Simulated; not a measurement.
**AlHO (singlet): one geometry, many settings at distance Al1–O2 = 3.097 Å**

Aim: run AlHO (singlet) at one geometry under a spread of methods and options, and see what each costs and gives.

The runs use an electronic-structure code, Gaussian basis; the settings change from run to run.

41 further runs of the same task are left out: 24 for a known fault of the program, 12 that didn't finish, 5 set aside as unsound or not needed.

## 1. The geometry

The geometry derives from a PBE0/def2-TZVP stationary point (not a proven minimum). One bond is set to the value named and the two fragments are kept rigid.

3 atoms, charge 0, spin multiplicity 1.

Atoms are counted from 1 here; the program's logs count them from 0.

Bond lengths: O2–H3 0.950 Å.

## 2. CCSDT(Q) on RHF/6-31G

File in.yaml:

```yaml
crystal:
  periodic: [false, false, false]
  atoms:
    - {symbol: Al, position_ang: [0.000000, 0.000000, 2.381345]}
    - {symbol: O, position_ang: [0.000000, 0.000000, -0.715655]}
    - {symbol: H, position_ang: [0.000000, 0.000000, -1.665691]}
basis:
  gaussian: {orbitals: 6-31G}
magnetization: {spin_polarized: false}
correlation: {method: ccsdt_q, electrons: outside_noble_gas}
accuracy: high
```

On the command line:

```bash
> dft run in.yaml --threads 1 --pin off --events-out ev --progress --plain --max-ram 2393MiB
```

The program printed, cut to the lines that bear on the results:

```text
Functional definition: HF
  name "HF"
  cite "Fock, Z. Phys. 61, 126 (1930) doi:10.1007/BF01340294"
  parent pbe
[...]
440 factors; integrals over basis functions are off by at most 4.0e-9 eV
[...]
mean field -8630.89128346 eV, -317.1794044390 hartree, gradient 1.1e-8 eV, S^2 0.000000; 0 other end points of the search recorded, 0 dependent functions left out
6 core orbitals not correlated: weight in the atoms' cores, before any rotation towards them, 1.000 or more for the frozen orbitals, at most 0.000 for the correlated occupied ones
reference -8630.89128346 eV, -317.1794044390 hartree; 5, 5 occupied and 13, 13 virtual orbitals, 440 factors
second order -4.38266451 eV of doubles, -0.00000000 eV of singles
cycle   1  -4.32766973 eV  change    5.5e-2 eV  update   2.3e-1
[...]
cycle  48  -5.15692341 eV  change   2.1e-11 eV  update  5.8e-10
perturbative correction -1.25484365 eV, -0.0461146536 hartree
WARN: the results are in doubt because among natural orbitals full CI differs from the method by +0.751 eV
Total energy: -8637.30305052 eV, -317.4150325325 hartree
In doubt: among natural orbitals full CI differs from the method by +0.751 eV
```

Wall time 1.4 s (1 thread of Arm Neoverse V1, shared host).

From the report: correlation -6.4118 eV; T1 0.131; largest double amplitude 0.16. The program marks this result as in doubt; its last lines say why.

## 3. CCSDT(Q) on RHF/6-31++G**

Changes to in.yaml since step 2:

```diff
@@ -7,4 +7,5 @@
 basis:
-  gaussian: {orbitals: 6-31G}
+  gaussian: {orbitals: "6-31++G**"}
 magnetization: {spin_polarized: false}
+hamiltonian: {pseudopotentials: {relativity: none}}
 correlation: {method: ccsdt_q, electrons: outside_noble_gas}
```

Same command.

The program printed, cut to the lines that bear on the results:

```text
Functional definition: HF
  name "HF"
  cite "Fock, Z. Phys. 61, 126 (1930) doi:10.1007/BF01340294"
  parent pbe
[...]
762 factors; integrals over basis functions are off by at most 3.7e-9 eV
[...]
mean field -8632.38926331 eV, -317.2344541831 hartree, gradient 4.8e-8 eV, S^2 0.000000; 0 other end points of the search recorded, 0 dependent functions left out
6 core orbitals not correlated: weight in the atoms' cores, before any rotation towards them, 1.000 or more for the frozen orbitals, at most 0.000 for the correlated occupied ones
reference -8632.38926331 eV, -317.2344541831 hartree; 5, 5 occupied and 37, 37 virtual orbitals, 762 factors
second order -6.74775933 eV of doubles, -0.00000000 eV of singles
cycle   1  -6.65638050 eV  change    9.1e-2 eV  update   1.5e-1
[...]
cycle  41  -7.32964113 eV  change  -3.3e-11 eV  update  6.7e-10
perturbative correction -0.10194027 eV, -0.0037462360 hartree
Total energy: -8639.82084472 eV, -317.5075597624 hartree
```

It took 14 s on 1 thread of Arm Neoverse V1, shared host; peak memory 0.31 GiB.

From the report: correlation -7.4316 eV; T1 0.067; largest double amplitude 0.06.

## 4. CCSDT(Q)/6-31G

File in.yaml:

```yaml
crystal:
  periodic: [false, false, false]
  atoms:
    - {symbol: Al, position_ang: [0.000000, 0.000000, 2.381345]}
    - {symbol: O, position_ang: [0.000000, 0.000000, -0.715655]}
    - {symbol: H, position_ang: [0.000000, 0.000000, -1.665691]}
basis:
  gaussian: {orbitals: 6-31G}
magnetization: {spin_polarized: true, initial_magnetization: 0}
hamiltonian: {xc: {name: PBE}}
correlation: {method: ccsdt_q, electrons: valence, diis_vectors: 2}
```

Same command.

The program printed, cut to the lines that bear on the results:

```text
Functional definition: PBE
  name "PBE"
  cite "Perdew, Burke & Ernzerhof, Phys. Rev. Lett. 77, 3865 (1996) doi:10.1103/PhysRevLett.77.3865"
  parent pbe
[...]
428 factors; integrals over basis functions are off by at most 5.0e-8 eV
[...]
mean field -8650.02511103 eV, -317.8825596329 hartree, gradient 1.1e-6 eV, S^2 0.213794; 10 other end points of the search recorded, 0 dependent functions left out
6 core orbitals not correlated: weight in the atoms' cores, before any rotation towards them, 1.000 or more for the frozen orbitals, at most 0.000 for the correlated occupied ones
reference -8629.74600194 eV, -317.1373161193 hartree; 5, 5 occupied and 13, 13 virtual orbitals, 428 factors
second order -6.07332597 eV of doubles, -0.91829889 eV of singles
cycle   1  -5.08429127 eV  change    6.0e-1 eV  update   2.0e-1
[...]
cycle  71  -6.12624757 eV  change    7.9e-7 eV  update   4.9e-7
perturbative correction -0.18223321 eV, -0.0066969469 hartree
WARN: these amplitudes may be one of several solutions (largest doubles amplitude 0.18, level shift 5.56 eV)
Total energy: -8636.05448272 eV, -317.3691485120 hartree
```

Run time: 16 s. Hardware: 1 thread of Arm Neoverse V1, shared host.

From the report: ⟨S²⟩ of the determinant 0.214 (pure singlet: 0.00); correlation -6.3085 eV; T1 0.036; largest double amplitude 0.18. The orbitals are Kohn-Sham ones, so correlation energy and T1 don't compare with those on Hartree-Fock orbitals. The report flags that the cluster equations may have other roots.

## 5. CISD/6-31G

File in.yaml:

```yaml
crystal:
  periodic: [false, false, false]
  atoms:
    - {symbol: Al, position_ang: [0.000000, 0.000000, 2.381345]}
    - {symbol: O, position_ang: [0.000000, 0.000000, -0.715655]}
    - {symbol: H, position_ang: [0.000000, 0.000000, -1.665691]}
basis:
  gaussian: {orbitals: 6-31G}
correlation: {active_space: {ras: {orbitals: [5, 0, 13], electrons: 10, max_holes: 2, max_particles: 2}, fixed_orbitals: true}}
accuracy: high
```

Same command.

The program printed:

```text
Functional definition: HF
  name "HF"
  cite "Fock, Z. Phys. 61, 126 (1930) doi:10.1007/BF01340294"
  parent pbe
  exchange = exact_x
  correlation = 0
440 factors; integrals over basis functions are off by at most 4.0e-9 eV
mean field evaluation 1: about -8626.4855 eV, gradient 4.6e1 eV
mean field evaluation 2: about -8626.4860 eV, gradient 4.6e1 eV
mean field evaluation 4: about -8630.6099 eV, gradient 8.0e0 eV
mean field evaluation 8: about -8630.8890 eV, gradient 3.9e-1 eV
mean field evaluation 16: about -8630.8913 eV, gradient 9.0e-9 eV
mean field -8630.89128346 eV, -317.1794044390 hartree, gradient 1.1e-8 eV, S^2 0.000000; 0 other end points of the search recorded, 0 dependent functions left out
reference -8630.89128346 eV, -317.1794044390 hartree; 11, 11 occupied and 13, 13 virtual orbitals, 440 factors
state -8635.34276719 eV, -317.3429934488 hartree
Total energy: -8635.34276719 eV, -317.3429934488 hartree
```

Wall time 0.57 s (1 thread of Arm Neoverse V1, shared host).

From the report: 1,764 determinants.

## 6. MP2 on RHF/6-31G

Changes to in.yaml since step 5:

```diff
@@ -8,3 +8,4 @@
   gaussian: {orbitals: 6-31G}
-correlation: {active_space: {ras: {orbitals: [5, 0, 13], electrons: 10, max_holes: 2, max_particles: 2}, fixed_orbitals: true}}
-accuracy: high
+magnetization: {spin_polarized: false}
+correlation: {method: mp2, electrons: outside_noble_gas}
+output: {forces: true}
```

Same command.

The program printed, cut to the lines that bear on the results:

```text
Functional definition: HF
  name "HF"
  cite "Fock, Z. Phys. 61, 126 (1930) doi:10.1007/BF01340294"
  parent pbe
[...]
245 factors; integrals over basis functions are off by at most 4.1e-4 eV
[...]
mean field -8630.89123998 eV, -317.1794028412 hartree, gradient 2.6e-6 eV, S^2 0.000000; 0 other end points of the search recorded, 0 dependent functions left out
6 core orbitals not correlated: weight in the atoms' cores, before any rotation towards them, 1.000 or more for the frozen orbitals, at most 0.000 for the correlated occupied ones
reference -8630.89123998 eV, -317.1794028412 hartree; 5, 5 occupied and 13, 13 virtual orbitals, 245 factors
second order -4.38255273 eV of doubles, -0.00000000 eV of singles
[...]
Total energy: -8635.27379272 eV, -317.3404586836 hartree
Atom 0 at     0.000000     0.000000     2.381345 Å, force     0.000000     0.000000    -2.593279 eV/Å
Atom 1 at     0.000000     0.000000    -0.715655 Å, force     0.000000     0.000000     4.079408 eV/Å
Atom 2 at     0.000000     0.000000    -1.665691 Å, force     0.000000    -0.000000    -1.486129 eV/Å
Dipole moment:     0.000000     0.000000     1.298044 e Å
```

Run time: 0.18 s. Hardware: 1 thread of Arm Neoverse V1, shared host.

## 7. MP2 on RHF/def2-TZVP

Changes to in.yaml since step 6:

```diff
@@ -7,3 +7,3 @@
 basis:
-  gaussian: {orbitals: 6-31G}
+  gaussian: {orbitals: def2-TZVP}
 magnetization: {spin_polarized: false}
```

The command is unchanged.

The program printed, cut to the lines that bear on the results:

```text
Functional definition: HF
  name "HF"
  cite "Fock, Z. Phys. 61, 126 (1930) doi:10.1007/BF01340294"
  parent pbe
[...]
478 factors; integrals over basis functions are off by at most 1.7e-3 eV
[...]
mean field -8633.38935325 eV, -317.2712068106 hartree, gradient 1.1e-6 eV, S^2 0.000000; 0 other end points of the search recorded, 0 dependent functions left out
6 core orbitals not correlated: weight in the atoms' cores, before any rotation towards them, 1.000 or more for the frozen orbitals, at most 0.000 for the correlated occupied ones
reference -8633.38935325 eV, -317.2712068106 hartree; 5, 5 occupied and 63, 63 virtual orbitals, 478 factors
second order -8.17721316 eV of doubles, -0.00000000 eV of singles
[...]
Total energy: -8641.56656641 eV, -317.5717138515 hartree
Atom 0 at     0.000000     0.000000     2.381345 Å, force     0.000000     0.000000    -2.487640 eV/Å
Atom 1 at     0.000000     0.000000    -0.715655 Å, force    -0.000000    -0.000000     3.082143 eV/Å
Atom 2 at     0.000000     0.000000    -1.665691 Å, force     0.000000     0.000000    -0.594503 eV/Å
Dipole moment:    -0.000000     0.000000     1.763546 e Å
```

Run time: 0.72 s. Hardware: 1 thread of Arm Neoverse V1, shared host.

## 8. HF/def2-mTZVP

File in.yaml:

```yaml
crystal:
  periodic: [false, false, false]
  atoms:
    - {symbol: Al, position_ang: [0.000000, 0.000000, 2.381345]}
    - {symbol: O, position_ang: [0.000000, 0.000000, -0.715655]}
    - {symbol: H, position_ang: [0.000000, 0.000000, -1.665691]}
basis:
  gaussian: {orbitals: def2-mTZVP, fitting: {mean_field: def2-universal-jkfit}}
magnetization: {spin_polarized: true, initial_magnetization: 0}
hamiltonian: {xc: hf}
output: {orbitals: {seedname: orbitals}}
```

Launched as before.

The program printed, cut to the lines that bear on the results:

```text
Functional definition: HF
  name "HF"
  cite "Fock, Z. Phys. 61, 126 (1930) doi:10.1007/BF01340294"
  parent pbe
[...]
223 factors; integrals over basis functions are off by at most 8.8e-1 eV
[...]
mean field -8633.94982538 eV, -317.2918037812 hartree, gradient 4.7e-6 eV, S^2 0.994841; 6 other end points of the search recorded, 0 dependent functions left out
reference -8633.94982538 eV, -317.2918037812 hartree; 11, 11 occupied and 38, 38 virtual orbitals, 223 factors
Total energy: -8633.94982538 eV, -317.2918037812 hartree
```

Run time: 1.4 s. Hardware: 1 thread of Arm Neoverse V1, shared host.

From the report: ⟨S²⟩ of the determinant 0.995 (pure singlet: 0.00). The determinant is far from a pure spin state, so its energy mixes those of several spin states (harmless only where they are near-degenerate, as at dissociation).

## 9. HF/def2-mTZVP

Changes to in.yaml since step 8:

```diff
@@ -7,5 +7,7 @@
 basis:
-  gaussian: {orbitals: def2-mTZVP, fitting: {mean_field: def2-universal-jkfit}}
+  gaussian: {orbitals: def2-mTZVP}
 magnetization: {spin_polarized: true, initial_magnetization: 0}
 hamiltonian: {xc: hf}
+accuracy: high
+scf: {lower_state_search: full}
 output: {orbitals: {seedname: orbitals}}
```

Launched as before.

The program printed, cut to the lines that bear on the results:

```text
Functional definition: HF
  name "HF"
  cite "Fock, Z. Phys. 61, 126 (1930) doi:10.1007/BF01340294"
  parent pbe
[...]
792 factors; integrals over basis functions are off by at most 3.7e-9 eV
[...]
mean field -8633.95003550 eV, -317.2918115031 hartree, gradient 5.3e-8 eV, S^2 0.994854; 11 other end points of the search recorded, 0 dependent functions left out
reference -8633.95003550 eV, -317.2918115031 hartree; 11, 11 occupied and 38, 38 virtual orbitals, 792 factors
Total energy: -8633.95003550 eV, -317.2918115031 hartree
```

Run time: 3.2 s. Hardware: 1 thread of Arm Neoverse V1, shared host.

From the report: ⟨S²⟩ of the determinant 0.995 (pure singlet: 0.00). The determinant is far from a pure spin state, so its energy mixes those of several spin states (harmless only where they are near-degenerate, as at dissociation).

## 10. All runs side by side

Where basis and cores are those of an earlier FCI/6-31G run (-8636.1486 eV), and the state is the same kind, the miss against it is given. † marks a result that the program doubts.

| level | correlated | functions | energy (eV) | from FCI (meV) | time |
| --- | --- | --- | --- | --- | --- |
| CCSDT(Q) on RHF/6-31G † | outside noble gas | 24 | -8637.3031 | -1154.4 | 1.4 s |
| CCSDT(Q) on RHF/6-31++G** | outside noble gas | 48 | -8639.8208 |  | 14 s |
| CCSDT(Q)/6-31G (on PBE orbitals) † | valence | 24 | -8636.0545 | 94.2 | 16 s |
| CISD/6-31G | outside noble gas | 24 | -8635.3428 | 805.9 | 0.57 s |
| MP2 on RHF/6-31G | outside noble gas | 24 | -8635.2738 | 874.8 | 0.18 s |
| MP2 on RHF/def2-TZVP | outside noble gas | 74 | -8641.5666 |  | 0.72 s |
| HF/def2-mTZVP |  | 49 | -8633.9498 |  | 1.4 s |
| HF/def2-mTZVP |  | 49 | -8633.9500 |  | 3.2 s |

## 11. Outcome

| quantity | value |
| --- | --- |
| runs | 8 |
| quickest | MP2 on RHF/6-31G, 0.18 s |
| slowest | CCSDT(Q)/6-31G (on PBE orbitals) †, 16 s |

What this shows: Total energies in different bases, with other cores or another treatment of relativity can't be set against each other. CCSDT(Q)/6-31G (on PBE orbitals) † took 89 times as long as MP2 on RHF/6-31G; the jobs differ in more than the method. Among the correlated runs with a miss given, it spans -1154 to +875 meV. Cores frozen from Kohn-Sham orbitals shift the total energy.
